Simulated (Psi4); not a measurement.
**UBLYP/cc-pVTZ run of NO2 (nitrogen dioxide)**

What is the energy change on altering one bond length of NO2 (nitrogen dioxide) at UBLYP/cc-pVTZ? 

The calculation is run with Psi4 1.11.

2 further runs of the same task are left out: 2 set aside as unsound or not needed.

**What was measured.**

NIST CCCBDB quotes, for the gas: dipole moment 0.32 D.

The results are compared with them further down.

## Step 1: Starting point

NO2 has 3 atoms, charge 0, and is taken as a doublet. As SMILES, `[O]N=O`. The shape is that of a PBE0-D4/def2-TZVP optimisation.

Bond lengths: O1–N2 1.183 Å, N2–O3 1.183 Å. Angles: O1–N2–O3 134.8°.

## Step 2: The energy at UBLYP/cc-pVTZ

The input, job.py:

```python
import psi4

psi4.set_memory(2200000000)
psi4.set_num_threads(1)
psi4.core.set_output_file('output.dat', False)

geom = psi4.geometry("""
0 2
O
N 1 1.182713
O 2 1.182717 1 134.7938
symmetry c1
""")

options = {'basis': 'cc-pVTZ', 'reference': 'uks', 'puream': True, 'e_convergence': 1e-09, 'd_convergence': 1e-08, 'scf_type': 'pk', 'dft_radial_points': 99, 'dft_spherical_points': 590, 'maxiter': 100}
psi4.set_options(options)

e, wfn = psi4.energy("BLYP", molecule=geom, return_wfn=True)
psi4.oeprop(wfn, "MULLIKEN_CHARGES", "QUADRUPOLE", "MAYER_INDICES", title="BLYP")
print(f'total energy {e:.8f} hartree = {e * 27.211386:.5f} eV')
```

Command:

```bash
$ python job.py
```

output.dat:

```text
[...]
  Running in c1 symmetry.
[...]
  Nuclear repulsion =   65.620561215286727
[...]
  Multiplicity = 2
[...]
  Nalpha       = 12
  Nbeta        = 11
[...]
    Number of basis functions: 90
[...]
   @UKS iter   1:  -205.05174573727879   -1.66570e-02   6.31745e-03 DIIS/ADIIS
[...]
   @UKS iter  11:  -205.15163801758405   -2.52953e-12   5.36882e-09 DIIS
[...]
   @S^2 Observed:                7.516622959E-01
[...]
    Orbital Energies [Eh]
    ---------------------
    Alpha Occupied:
       1A    -18.879221     2A    -18.879215     3A    -14.234259
       4A     -1.187503     5A     -1.048274     6A     -0.595167
       7A     -0.514871     8A     -0.511993     9A     -0.508058
      10A     -0.335239    11A     -0.323515    12A     -0.222417
    Alpha Virtual:
      13A     -0.112688    14A      0.160870    15A      0.263493
      16A      0.343987    17A      0.364390    18A      0.366371
      19A      0.435038    20A      0.496003    21A      0.528816
      22A      0.543432    23A      0.574402    24A      0.605296
      25A      0.611400    26A      0.870344    27A      0.871589
[...]
  @UKS Final Energy:  -205.15163801758405
   => Energetics <=
    Nuclear Repulsion Energy =             65.6205612152867275
    One-Electron Energy =                -410.2211361590909746
    Two-Electron Energy =                 163.4164228876169886
    DFT Exchange-Correlation Energy =     -23.9674859613967897
    Empirical Dispersion Energy =           0.0000000000000000
    VV10 Nonlocal Energy =                  0.0000000000000000
    Total Energy =                       -205.1516380175840482
[...]
 Multipole Moments:
 ------------------------------------------------------------------------------------
     Multipole            Electronic (a.u.)      Nuclear  (a.u.)        Total (a.u.)
 ------------------------------------------------------------------------------------
 L = 1.  Multiply by 2.5417464519 to convert [e a0] to [Debye]
 Dipole X            :         -0.0945534            0.0020756           -0.0924777
 Dipole Y            :         -0.0393569            0.0008641           -0.0384927
 Dipole Z            :         -0.0000000            0.0000000           -0.0000000
 Magnitude           :                                                    0.1001690
 L = 2.  Multiply by 1.3450342976 to convert [e a0^2] to [Debye ang]
 Quadrupole XX       :        -24.8878843           13.1249467          -11.7629376
 Quadrupole XY       :         23.5110769          -22.8948007            0.6162761
[...]
  Mulliken Charges: (a.u.)
   Center  Symbol    Alpha    Beta     Spin     Total
       1     O     4.18782  3.92333  0.26450 -0.11115
       2     N     3.62435  3.15334  0.47101  0.22231
       3     O     4.18783  3.92333  0.26450 -0.11116
   Total alpha = 12.00000, Total beta = 11.00000, Total charge = -0.00000
  Mayer Bond Indices:
  Total Bond Index:
  Irrep: 1 Size: 3 x 3
[...]
```

Standard output:

```text
total energy -205.15163802 hartree = -5582.46041 eV
```

Wall time 11 s (1 thread of AMD EPYC 9R45 (Zen 5), shared host); peak memory 0.73 GiB.

## Step 3: The distorted shape at the same level

The input, no2.xyz:

```xyz
3
NO2
O      0.113421    -1.412283    -0.086720
N     -0.361809    -0.339203    -0.233230
O      0.055690     1.091300     0.145270
```

The input, job.py:

```python
import psi4

psi4.set_memory('2200 MB')
psi4.set_num_threads(1)
psi4.core.set_output_file('no2.out', False)

with open('no2.xyz') as f:
    atoms = ''.join(f.readlines()[2:])
m = psi4.geometry('0 2\n' + atoms + 'symmetry c1')

psi4.set_options({
    'basis': 'cc-pVTZ',
    'reference': 'uks',
    'puream': True,
    'e_convergence': 1e-09,
    'd_convergence': 1e-08,
    'scf_type': 'pk',
    'dft_radial_points': 99,
    'dft_spherical_points': 590,
    'maxiter': 100,
})

e_tot, wfn = psi4.energy('BLYP', return_wfn=True)
psi4.oeprop(wfn, 'DIPOLE', 'MAYER_INDICES', 'LOWDIN_CHARGES', title='BLYP')
print(f'total energy {e_tot:.8f} hartree = {e_tot * 27.211386:.5f} eV')
for k, v in sorted(psi4.core.scalar_variables().items()):
    print(f'{k:45s} {v:18.10f}')
```

Command:

```bash
$ python job.py
```

no2.out:

```text
[...]
  Running in c1 symmetry.
[...]
  Nuclear repulsion =   57.796282801768868
[...]
  Multiplicity = 2
[...]
  Nalpha       = 12
  Nbeta        = 11
[...]
    Number of basis functions: 90
[...]
   @UKS iter   1:  -204.96706530060766   -3.79280e-01   6.77287e-03 DIIS/ADIIS
[...]
   @UKS iter  16:  -205.10668372133009   -1.73372e-12   5.49196e-09 DIIS
[...]
   @S^2 Observed:                7.561004501E-01
[...]
    Orbital Energies [Eh]
    ---------------------
    Alpha Occupied:
       1A    -18.930582     2A    -18.867713     3A    -14.236656
       4A     -1.158778     5A     -0.909847     6A     -0.633366
       7A     -0.502025     8A     -0.485403     9A     -0.482571
      10A     -0.306156    11A     -0.305573    12A     -0.266822
    Alpha Virtual:
      13A     -0.168054    14A     -0.058407    15A      0.207051
      16A      0.366752    17A      0.374251    18A      0.393145
      19A      0.412395    20A      0.478924    21A      0.512809
      22A      0.538342    23A      0.586072    24A      0.604320
      25A      0.622961    26A      0.863760    27A      0.872275
[...]
  @UKS Final Energy:  -205.10668372133009
   => Energetics <=
    Nuclear Repulsion Energy =             57.7962828017688679
    One-Electron Energy =                -394.9681680478133785
    Two-Electron Energy =                 155.8331190835994278
    DFT Exchange-Correlation Energy =     -23.7679175588850136
    Empirical Dispersion Energy =           0.0000000000000000
    VV10 Nonlocal Energy =                  0.0000000000000000
    Total Energy =                       -205.1066837213300857
[...]
 Multipole Moments:
 ------------------------------------------------------------------------------------
     Multipole            Electronic (a.u.)      Nuclear  (a.u.)        Total (a.u.)
 ------------------------------------------------------------------------------------
 L = 1.  Multiply by 2.5417464519 to convert [e a0] to [Debye]
 Dipole X            :         -0.0597918            0.0025599           -0.0572318
 Dipole Y            :         -0.4623410            0.0008877           -0.4614533
 Dipole Z            :          0.0000000            0.0000000            0.0000000
 Magnitude           :                                                    0.4649889
[...]
```

Standard output:

```text
total energy -205.10668372 hartree = -5581.23714 eV
CURRENT ENERGY                                   -205.1066837213
CURRENT REFERENCE ENERGY                         -205.1066837213
DD SOLVATION ENERGY                                 0.0000000000
DFT FUNCTIONAL TOTAL ENERGY                      -205.1066837213
DFT TOTAL ENERGY                                 -205.1066837213
DFT VV10 ENERGY                                     0.0000000000
DFT XC ENERGY                                     -23.7679175589
GRID ELECTRONS ALPHA                               12.0000000340
GRID ELECTRONS BETA                                11.0000000325
GRID ELECTRONS TOTAL                               23.0000000666
NUCLEAR REPULSION ENERGY                           57.7962828018
ONE-ELECTRON ENERGY                              -394.9681680478
PCM POLARIZATION ENERGY                             0.0000000000
PE ENERGY                                           0.0000000000
SCF ITERATION ENERGY                             -205.1066837213
SCF ITERATIONS                                     16.0000000000
SCF TOTAL ENERGY                                 -205.1066837213
TWO-ELECTRON ENERGY                               155.8331190836
XC GRID RADIAL POINTS                              99.0000000000
XC GRID SPHERICAL POINTS                          590.0000000000
XC GRID TOTAL POINTS                           165932.0000000000
```

It took 14 s on 1 thread of AMD EPYC 9R45 (Zen 5), shared host; peak memory 0.74 GiB.

## Step 4: Results

Level: UBLYP/cc-pVTZ.

| quantity | value |
| --- | --- |
| first shape: total energy | -205.15164 Eh |
| first shape: dipole moment | 0.25 D |
| first shape: HOMO energy (highest over α and β) | -6.05 eV |
| first shape: LUMO energy (lowest over α and β) | -4.60 eV |
| first shape: ⟨S²⟩ | 0.752 |
| distorted shape: total energy | -205.10668 Eh |
| distorted shape: dipole moment | 1.18 D |
| distorted shape: HOMO energy (highest over α and β) | -7.26 eV |
| distorted shape: LUMO energy (lowest over α and β) | -5.65 eV |
| distorted shape: ⟨S²⟩ | 0.756 |
| energy change with the N2–O3 bond stretched from 1.183 to 1.538 Å | 1.223 eV |

What this shows: With the N2–O3 bond stretched from 1.183 to 1.538 Å the energy rises by 1.22 eV (28 kcal/mol). The first shape isn't relaxed at this level, so the change isn't measured from a minimum. Mulliken charges (first shape) run from -0.11 on O3 to +0.22 on N2. The measured dipole moment is 0.32 D (NIST CCCBDB); the computed value is 0.07 D (20 %) too low.
